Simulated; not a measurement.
# PBE against other levels and measurement: 1T (CdI2-type) SnS2

Programs: an electronic-structure code.

```json
[
 {"property": "lattice constant a (Å)", "PBE": "3.702", "LDA": "3.632", "PBEsol": "3.651", "PBE-D3(BJ)": "3.669", "reference": "3.646*", "PBE less reference": "+1.54 %"},
 {"property": "c axis length (Å)", "PBE": "6.983", "LDA": "5.700", "PBEsol": "6.066", "PBE-D3(BJ)": "5.807", "reference": "5.893*", "PBE less reference": "+18.5 %"},
 {"property": "cohesive energy (eV/atom)", "PBE": "3.48", "LDA": "4.33", "PBEsol": "3.87", "PBE-D3(BJ)": "–", "reference": "–", "PBE less reference": "–"},
 {"property": "band gap (eV), at the measured cell, all with SOC", "PBE": "1.38 (indirect)", "LDA": "1.19", "PBEsol": "1.28", "PBE-D3(BJ)": "–", "reference": "2.18*", "PBE less reference": "-0.80 eV"},
 {"property": "elastic constant C11 (GPa)", "PBE": "99.1", "LDA": "134", "PBEsol": "122", "PBE-D3(BJ)": "126", "reference": "–", "PBE less reference": "–"},
 {"property": "elastic constant C33 (GPa)", "PBE": "1.87", "LDA": "29.9", "PBEsol": "11.2", "PBE-D3(BJ)": "29.4", "reference": "–", "PBE less reference": "–"},
 {"property": "elastic constant C44 (GPa)", "PBE": "0.47", "LDA": "11.5", "PBEsol": "5.29", "PBE-D3(BJ)": "11.0", "reference": "–", "PBE less reference": "–"},
 {"property": "Voigt–Reuss–Hill bulk modulus (GPa)", "PBE": "14.9", "LDA": "38.2", "PBEsol": "24.3", "PBE-D3(BJ)": "35.4", "reference": "–", "PBE less reference": "–"},
 {"property": "polycrystal shear modulus (GPa)", "PBE": "10.1", "LDA": "23.6", "PBEsol": "17.1", "PBE-D3(BJ)": "22.9", "reference": "–", "PBE less reference": "–"},
 {"property": "formation enthalpy (eV/atom)", "PBE": "-0.399", "LDA": "-0.428", "PBEsol": "-0.423", "PBE-D3(BJ)": "-0.446", "reference": "-0.53*", "PBE less reference": "+0.131 eV/atom"},
 {"property": "interlayer binding energy (meV/Å²)", "PBE": "0.6", "LDA": "10.9", "PBEsol": "2.4", "PBE-D3(BJ)": "19.9", "reference": "–", "PBE less reference": "–"},
 {"property": "direct gap at Γ (eV), at the measured cell, all with SOC", "PBE": "1.95", "LDA": "1.70", "PBEsol": "1.84", "PBE-D3(BJ)": "–", "reference": "–", "PBE less reference": "–"}
]
```

PBE is well off the measurement for the lattice constant a (+1.54 %); lattice parameter c (+18.5 %); band gap (-0.80 eV).  In between, or not called against an uncorrected reference: formation enthalpy (+0.131 eV/atom). Where no measured value is used, PBE differs from PBEsol by -0.39 eV/atom in the cohesive energy; from PBE-D3(BJ) by -21 % in the elastic constant C11; from PBE-D3(BJ) by -94 % in the elastic constant C33; from PBE-D3(BJ) by -96 % in the elastic constant C44; from PBE-D3(BJ) by -58 % in the Voigt–Reuss–Hill bulk modulus; from PBE-D3(BJ) by -56 % in the Voigt–Reuss–Hill shear modulus; from PBE-D3(BJ) by -97 % in the interlayer binding energy; from PBEsol by +0.11 eV in the direct gap at Γ.

A star marks values at room or unstated temperature without corrections; heat and zero-point motion as a rule enlarge cells and lower moduli and gaps.

Called well off beyond 0.38 eV for the band gap, 0.150 eV/atom for the formation enthalpy (bounds picked here from the quality of each reference); against an uncorrected reference the lattice constant a is called beyond 0.5 % where a correction would as a rule widen the miss, else beyond 3 %; against an uncorrected reference the lattice parameter c is called beyond 1 % where a correction would as a rule widen the miss, else beyond 3 %.

Free atoms are spin-polarised, in the lowest state found; at levels without +SOC their spin–orbit coupling is left out.

Spin–orbit coupling is included in the two gap rows and left out of all the others.

Differences are worked out from the printed values.

The references are measured values: lattice constant a room temperature, lattice parameter c room temperature, band gap temperature unstated, formation enthalpy room temperature.

Unless a row names a cell, each level is at its own relaxed cell.

Density-functional gaps are differences of (generalised) Kohn–Sham levels.

Caveats: LDA has no dispersion term either, though it tends to give short spacings of layers, chains or molecules (LDA); for a layered or molecular solid the relaxed cell lies over 5 % above the published volume, where the minimum can be shallow (PBE); the cell comes from a level without a dispersion term, which matters for the spacing of layers, chains or molecules (PBE, PBEsol); the dispersion coefficients are held fixed in the derivatives (PBE-D3(BJ)). The program's density-functional and Hartree–Fock values are scalar-relativistic unless marked +SOC, with PAW data made under PBE.

References as tabulated in Lima et al. (2018), arXiv:1803.05430; Gonzalez and Oleynik (2016), arXiv:1609.04381; Zhang et al. (2018), doi:10.1038/s41524-018-0065-z.
